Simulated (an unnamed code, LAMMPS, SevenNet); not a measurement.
# Rock-salt LiI, bulk modulus B0

Reference value: 24 GPa (measured, 0 K, extrapolated to 0 K; as tabulated in Doll and Stoll (1998), arXiv:cond-mat/9801031).

```csv
level (code),value (GPa),cell (Å³/atom),difference (%)
"ionic model catlow1977 (shell model, LAMMPS)",28.2,25.36,+17.5
SevenNet-0,18.9,27.33,-21
LDA (unnamed code),25.7,24.45,+7.1
PBE (unnamed code),19.8,27.27,-17.5
r²SCAN (unnamed code),20.8,27.25,-13.3
HSE06 (unnamed code),20.6,26.80,-14.2
Hartree–Fock (unnamed code),16.0,30.94,-33
```

Leaving aside ionic model catlow1977 (such potentials are often fitted to it): Once the reference is moved by up to 5.3 % (a margin picked here for doubts on the reference and the settings, and for temperature and zero-point motion) and values within 1.7 % count as equal, the nearest can be LDA (+7.1 %), r²SCAN (-13.3 %) or HSE06 (-14.2 %). Farthest off among them: Hartree–Fock (-33 %).

The reference isn't brought to a static lattice, while the calculations are for one, so the differences are not the levels' errors alone.  Hartree–Fock: the cell is over a tenth larger than the published one (still rock salt: the level leaves out electron correlation, dispersion included, which draws the ions together). Each level is taken at its own relaxed cell. Cutoffs and k meshes differ between the levels. The unnamed code's density-functional and Hartree–Fock values are scalar-relativistic unless marked +SOC, with PAW data made under PBE.

Empirical potentials (ionic model catlow1977) are fitted to chosen data: where that held the value shown, agreement is built in, and what lay outside the fit can be far off. Machine-learned potentials (SevenNet-0) are trained on DFT data: a solid inside that data is no test of them.

Differences are worked out from the printed values.

The unnamed code is a first-principles code.
